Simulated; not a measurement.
**BH₃ (singlet): correlated methods under varied settings at a displaced geometry (v1)**

Aim: run BH₃ (singlet) at one geometry under a spread of methods and options, and see what each costs and gives.

Computed with an electronic-structure code, Gaussian basis. Level: the settings change from run to run.

21 further runs of the same task are left out: 5 for a known fault of the program, 8 that didn't finish, 8 set aside as unsound or not needed.

**1. The geometry**

The geometry is a PBE0/def2-TZVP stationary point (not a proven minimum) with its atoms shifted at random (size 0.040 Å).

4 atoms, charge 0, spin multiplicity 1.

Atoms are counted from 1 here; the program's logs count them from 0.

Bond lengths: B1–H2 1.193 Å, B1–H3 1.209 Å, B1–H4 1.239 Å. Angles: H2–B1–H3 117.7°, H2–B1–H4 121.0°, H3–B1–H4 121.1°.

As a file:

| atom | x (Å) | y (Å) | z (Å) |
| --- | --- | --- | --- |
| B1 | 0.0007 | -0.0005 | 0.0065 |
| H2 | 1.1932 | -0.0021 | -0.0049 |
| H3 | -0.5615 | 1.0688 | -0.0501 |
| H4 | -0.6390 | -1.0610 | -0.0144 |

**2. CASSCF(8,4)/cc-pVDZ**

in.yaml

```yaml
crystal:
  periodic: [false, false, false]
  atoms:
    - {symbol: B, position_ang: [0.000681, -0.000538, 0.006476]}
    - {symbol: H, position_ang: [1.193225, -0.002124, -0.004935]}
    - {symbol: H, position_ang: [-0.561482, 1.068843, -0.050128]}
    - {symbol: H, position_ang: [-0.639047, -1.060952, -0.014393]}
basis:
  gaussian: {orbitals: cc-pVDZ}
correlation: {active_space: {window: {electrons: 8, orbitals: 4}}}
```

Run with:

```bash
$ dft run in.yaml --threads 1 --pin off --events-out ev --progress --plain --max-ram 2393MiB
```

Log:

```text
Functional definition: HF
  name "HF"
  cite "Fock, Z. Phys. 61, 126 (1930) doi:10.1007/BF01340294"
  parent pbe
  exchange = exact_x
  correlation = 0
259 factors; integrals over basis functions are off by at most 1.2e-3 eV
mean field evaluation 1: about -717.7036 eV, gradient 9.3e0 eV
mean field evaluation 2: about -717.7033 eV, gradient 9.3e0 eV
mean field evaluation 4: about -718.0996 eV, gradient 1.7e-1 eV
mean field evaluation 8: about -718.0998 eV, gradient 1.2e-4 eV
mean field -718.09977975 eV, -26.3896801601 hartree, gradient 1.5e-6 eV, S^2 0.000000; 0 other end points of the search recorded, 0 dependent functions left out
reference -718.09977975 eV, -26.3896801601 hartree; 4, 4 occupied and 25, 25 virtual orbitals, 259 factors
state -718.09977975 eV, -26.3896801601 hartree
Total energy: -718.09977975 eV, -26.3896801601 hartree
```

It took 0.09 s on 1 thread of Arm Neoverse V2, shared host.

From the report: 1 determinant; active occupations 2.00, 2.00, 2.00, 2.00. With so small a space the active step adds no correlation: the energy is the mean field's.

**3. CCSD on UHF/def2-TZVP**

Changes to in.yaml since step 2:

```diff
@@ -8,3 +8,4 @@
 basis:
-  gaussian: {orbitals: cc-pVDZ}
-correlation: {active_space: {window: {electrons: 8, orbitals: 4}}}
+  gaussian: {orbitals: def2-TZVP, point_charges: [{charge: 1.00, position_ang: [3.992, 0.298, -0.753]}]}
+magnetization: {spin_polarized: true, initial_magnetization: 0}
+correlation: {method: ccsd, electrons: valence, diis_vectors: 12}
```

Launched as before.

Log (excerpt; [...] marks lines left out):

```text
Functional definition: HF
  name "HF"
  cite "Fock, Z. Phys. 61, 126 (1930) doi:10.1007/BF01340294"
  parent pbe
[...]
343 factors; integrals over basis functions are off by at most 1.2e-3 eV
[...]
mean field -718.48972624 eV, -26.4040104295 hartree, gradient 1.4e-6 eV, S^2 0.000000; 0 other end points of the search recorded, 0 dependent functions left out
1 core orbitals not correlated: weight in the atoms' cores, before any rotation towards them, 1.000 or more for the frozen orbitals, at most 0.000 for the correlated occupied ones
reference -718.48972624 eV, -26.4040104295 hartree; 3, 3 occupied and 45, 45 virtual orbitals, 343 factors
second order -2.88376061 eV of doubles, -0.00000000 eV of singles
cycle   1  -3.35624128 eV  change   -4.7e-1 eV  update   4.4e-2
[...]
cycle   8  -3.51925798 eV  change   -1.7e-7 eV  update   5.0e-6
Total energy: -722.00898422 eV, -26.5333407747 hartree
```

Wall time 0.39 s (1 thread of Arm Neoverse V2, shared host).

From the report: ⟨S²⟩ of the determinant 0.000 (pure singlet: 0.00); correlation -3.5193 eV; T1 0.007; largest double amplitude 0.04.

**4. CISD/cc-pVDZ**

in.yaml

```yaml
crystal:
  periodic: [false, false, false]
  atoms:
    - {symbol: B, position_ang: [0.000681, -0.000538, 0.006476]}
    - {symbol: H, position_ang: [1.193225, -0.002124, -0.004935]}
    - {symbol: H, position_ang: [-0.561482, 1.068843, -0.050128]}
    - {symbol: H, position_ang: [-0.639047, -1.060952, -0.014393]}
basis:
  gaussian: {orbitals: cc-pVDZ, fitting: {mean_field: def2-universal-jkfit}}
correlation: {active_space: {ras: {orbitals: [3, 0, 25], electrons: 6, max_holes: 2, max_particles: 2}, fixed_orbitals: true}}
output: {forces: true}
```

Launched as before.

Log (excerpt; [...] marks lines left out):

```text
Functional definition: HF
  name "HF"
  cite "Fock, Z. Phys. 61, 126 (1930) doi:10.1007/BF01340294"
  parent pbe
[...]
129 factors; integrals over basis functions are off by at most 3.0e-1 eV
[...]
mean field -718.10050145 eV, -26.3897066822 hartree, gradient 1.6e-6 eV, S^2 0.000000; 0 other end points of the search recorded, 0 dependent functions left out
reference -718.10050145 eV, -26.3897066822 hartree; 4, 4 occupied and 25, 25 virtual orbitals, 129 factors
state -721.17495936 eV, -26.5026909266 hartree
[...]
Total energy: -721.17495936 eV, -26.5026909266 hartree
Atom 0 at     0.000681    -0.000538     0.006476 Å, force    -0.633011    -0.398721    -0.358562 eV/Å
Atom 1 at     1.193225    -0.002124    -0.004935 Å, force     0.354130    -0.131310     0.116723 eV/Å
Atom 2 at    -0.561482     1.068843    -0.050128 Å, force    -0.097972    -0.119688     0.118016 eV/Å
Atom 3 at    -0.639047    -1.060952    -0.014393 Å, force     0.376853     0.649718     0.123823 eV/Å
Dipole moment:     0.006394     0.003432     0.013714 e Å
```

It took 0.24 s on 1 thread of Arm Neoverse V2, shared host.

From the report: 7,576 determinants.

**5. CCSD(T) on RHF/cc-pVTZ-DK**

in.yaml

```yaml
crystal:
  periodic: [false, false, false]
  atoms:
    - {symbol: B, position_ang: [0.000681, -0.000538, 0.006476]}
    - {symbol: H, position_ang: [1.193225, -0.002124, -0.004935]}
    - {symbol: H, position_ang: [-0.561482, 1.068843, -0.050128]}
    - {symbol: H, position_ang: [-0.639047, -1.060952, -0.014393]}
basis:
  gaussian: {orbitals: cc-pVTZ-DK}
magnetization: {spin_polarized: false}
hamiltonian: {pseudopotentials: {relativity: scalar}}
correlation: {method: ccsd_t, electrons: outside_noble_gas}
```

The command is unchanged.

Log (excerpt; [...] marks lines left out):

```text
Functional definition: HF
  name "HF"
  cite "Fock, Z. Phys. 61, 126 (1930) doi:10.1007/BF01340294"
  parent pbe
[...]
397 factors; integrals over basis functions are off by at most 1.7e-3 eV
[...]
mean field -718.51831395 eV, -26.4050610085 hartree, gradient 3.5e-6 eV, S^2 0.000000; 0 other end points of the search recorded, 0 dependent functions left out
1 core orbitals not correlated: weight in the atoms' cores, before any rotation towards them, 1.000 or more for the frozen orbitals, at most 0.000 for the correlated occupied ones
reference -718.51831395 eV, -26.4050610085 hartree; 3, 3 occupied and 68, 68 virtual orbitals, 397 factors
second order -3.08504259 eV of doubles, -0.00000000 eV of singles
cycle   1  -3.52446998 eV  change   -4.4e-1 eV  update   4.3e-2
[...]
cycle   8  -3.68223795 eV  change    3.4e-7 eV  update   3.1e-6
perturbative correction -0.07025984 eV, -0.0025820013 hartree
Total energy: -722.27081174 eV, -26.5429627587 hartree
Relativity: scalar
```

Wall time 0.48 s (1 thread of Arm Neoverse V2, shared host).

From the report: correlation -3.7525 eV; T1 0.007; largest double amplitude 0.04.

**6. NEVPT2(2,10)/6-31++G****

in.yaml

```yaml
crystal:
  periodic: [false, false, false]
  atoms:
    - {symbol: B, position_ang: [0.000681, -0.000538, 0.006476]}
    - {symbol: H, position_ang: [1.193225, -0.002124, -0.004935]}
    - {symbol: H, position_ang: [-0.561482, 1.068843, -0.050128]}
    - {symbol: H, position_ang: [-0.639047, -1.060952, -0.014393]}
basis:
  gaussian: {orbitals: "6-31++G**"}
correlation: {method: sc_nevpt2, electrons: valence, active_space: {window: {electrons: 2, orbitals: 10}, states: [{multiplicity: 1, weights: [0.5, 0.5, 1]}, {multiplicity: 3, weights: [1]}], root: 0}}
output: {forces: true}
```

Same command.

Log (excerpt; [...] marks lines left out):

```text
Functional definition: HF
  name "HF"
  cite "Fock, Z. Phys. 61, 126 (1930) doi:10.1007/BF01340294"
  parent pbe
[...]
610 factors; integrals over basis functions are off by at most 2.1e-7 eV
[...]
mean field -718.15917785 eV, -26.3918630003 hartree, gradient 7.5e-7 eV, S^2 0.000000; 0 other end points of the search recorded, 0 dependent functions left out
reference -718.15917785 eV, -26.3918630003 hartree; 4, 4 occupied and 33, 33 virtual orbitals, 610 factors
state -718.64901805 eV, -26.4098642954 hartree
state -712.10351162 eV, -26.1693213708 hartree
state -708.37295390 eV, -26.0322259033 hartree
state -718.64901805 eV, -26.4098642954 hartree; corrected -720.70127789 eV, -26.4852834535 hartree
state -712.10351162 eV, -26.1693213708 hartree; corrected -714.46766528 eV, -26.2562024156 hartree
[...]
state -712.81246481 eV, -26.1953749200 hartree
state -712.81246481 eV, -26.1953749200 hartree; corrected -715.01825424 eV, -26.2764361866 hartree
state -718.64901805 eV, -26.4098642954 hartree; corrected -720.70127789 eV, -26.4852834535 hartree
state -712.10351162 eV, -26.1693213708 hartree; corrected -714.46766528 eV, -26.2562024156 hartree
state -708.37295390 eV, -26.0322259033 hartree; corrected -710.43506638 eV, -26.1080071392 hartree
state -712.82813374 eV, -26.1959507428 hartree; corrected -715.05883438 eV, -26.2779274792 hartree
[...]
Total energy: -720.70127789 eV, -26.4852834535 hartree
Atom 0 at     0.000681    -0.000538     0.006476 Å, force    -0.591966    -0.547044    -0.408586 eV/Å
Atom 1 at     1.193225    -0.002124    -0.004935 Å, force    -0.199148    -0.032603     0.125214 eV/Å
Atom 2 at    -0.561482     1.068843    -0.050128 Å, force     0.180512    -0.572966     0.145291 eV/Å
Atom 3 at    -0.639047    -1.060952    -0.014393 Å, force     0.610602     1.152613     0.138081 eV/Å
Dipole moment:    -0.018308     0.041357     0.015323 e Å
```

Wall time 5.5 s (1 thread of Arm Neoverse V2, shared host).

From the report: 100 determinants; active occupations (of the averaged states) 1.16, 0.50, 0.33, 0.01, 0.00, 0.00, 0.00, 0.00, 0.00, 0.00.

**7. All runs side by side**


| level | correlated | functions | energy (eV) | from FCI (meV) | time |
| --- | --- | --- | --- | --- | --- |
| CASSCF(8,4)/cc-pVDZ |  | 29 | -718.0998 | 3228.3 | 0.09 s |
| CCSD on UHF/def2-TZVP (beside a point charge) | valence | 49 | -722.0090 |  | 0.39 s |
| CISD/cc-pVDZ | valence | 29 | -721.1750 |  | 0.24 s |
| CCSD(T) on RHF/cc-pVTZ-DK (relativity set) | outside noble gas | 72 | -722.2708 |  | 0.48 s |
| NEVPT2(2,10)/6-31++G** (lowest root of an average) | valence | 37 | -720.7013 |  | 5.5 s |

**8. Outcome**

| quantity | value |
| --- | --- |
| runs | 5 |
| quickest | CASSCF(8,4)/cc-pVDZ, 0.09 s |
| slowest | NEVPT2(2,10)/6-31++G** (lowest root of an average), 5.5 s |

Total energies in different bases, with other cores or another treatment of relativity can't be set against each other. NEVPT2(2,10)/6-31++G** (lowest root of an average) took 61 times as long as CASSCF(8,4)/cc-pVDZ; the jobs differ in more than the method. Hartree-Fock, CASSCF and CASCI lack dynamic correlation by design.
